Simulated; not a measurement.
With plane-wave PAW LDA, ZrSi2 in the orthorhombic phase (Cmcm; Si on 4c, Si on 4c, Zr on 4c) relaxes to a = 3.650 Å, b = 14.496 Å, c = 3.634 Å. Against the elements it lies at -0.76 eV/atom, with no fitted shifts.

Electronic character: metallic (no gap).

An equation-of-state fit gives a bulk modulus of 138 GPa. The highest mode at Γ lies at 449 cm⁻¹.

Measured, for comparison: ΔH_f (eV/atom) -0.62 [room temperature; 298 K; as given in Amanda Wang, Ryan Kingsbury, Matthew McDermott et al., Scientific Reports (2021), doi:10.1038/s41598-021-94550-5] against -0.76. The calculation is for a static lattice.

Symmetry was held in the LDA relaxation. No spin polarisation was allowed. As this level gives no gap, phonon frequencies hold no LO–TO term and depend on the k-mesh and smearing (Fermi–Dirac, 0.1 eV here). The references are the lowest solids computed at this level, not always the standard phases. Spin–orbit coupling is left out wherever it is not named.

Potentials: the later of the program's two PAW sets.
